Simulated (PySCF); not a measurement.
## C3H6O: calculation against experiment

**What was measured.**

Abu-samha, Wang, Carroll, Saethre, Boerve, Phys. Chem. Chem. Phys. 2026 (oxygen 1s photoelectron spectroscopy of gaseous alcohols) lists, for the gas: O 1s binding energy of O4 538.746 eV; C 1s binding energy of C3 292.393 eV.

How close the calculation comes is told at the end.

Compound: C3H6O.
Numbering: `[CH2:1]=[CH:2][CH2:3][OH:4]` (hydrogens: H5, H6 on C1; H7 on C2; H8, H9 on C3; H10 on O4)

Geometry (GFN2-xTB, Å), atoms numbered from 1 in this order:
```
atom  x, y, z in Å
C1     1.526    0.230    0.333
C2     0.365    0.476   -0.244
C3    -0.751   -0.520   -0.358
O4    -2.001    0.020    0.017
H5     2.304    0.971    0.388
H6     1.753   -0.733    0.760
H7     0.145    1.447   -0.667
H8    -0.873   -0.817   -1.405
H9    -0.522   -1.418    0.233
H10   -1.937    0.348    0.921
```

The PySCF runs (gas phase, on this GFN2-xTB geometry; non-relativistic but for the core-level run):

```json
{"level": "delta-SCF UKS SCAN, pcX-2 on the ionised atom, pcseg-1 elsewhere, spin-free X2C", "job": "ΔSCF core ionisation, 4 holes", "basis functions": "117", "wall time": "15 s"}
```

Hardware: an Arm Neoverse V1 with one thread (shared host).

Results beside the measurements:

**Core binding energies.** PySCF 2.14.0, delta-SCF UKS SCAN, pcX-2 on the ionised atom, pcseg-1 elsewhere, spin-free X2C.

```tsv
level and atom	computed (eV)	measured (eV)	computed − measured (eV)
O 1s, O4	538.70	538.746	-0.05
C 1s, C3	292.32	292.393	-0.07
```

Sources, in the order of the opening: Abu-samha, Wang, Carroll, Saethre, Boerve, Phys. Chem. Chem. Phys. 2026 (oxygen 1s photoelectron spectroscopy of gaseous alcohols). Against the first value of each row the mean signed difference is -0.06 eV and the largest in size -0.07 eV. The computed values are vertical, without vibrational structure; measured positions hang on the energy calibration. 

No measured geometry was used, and the causes of the misses weren't examined.
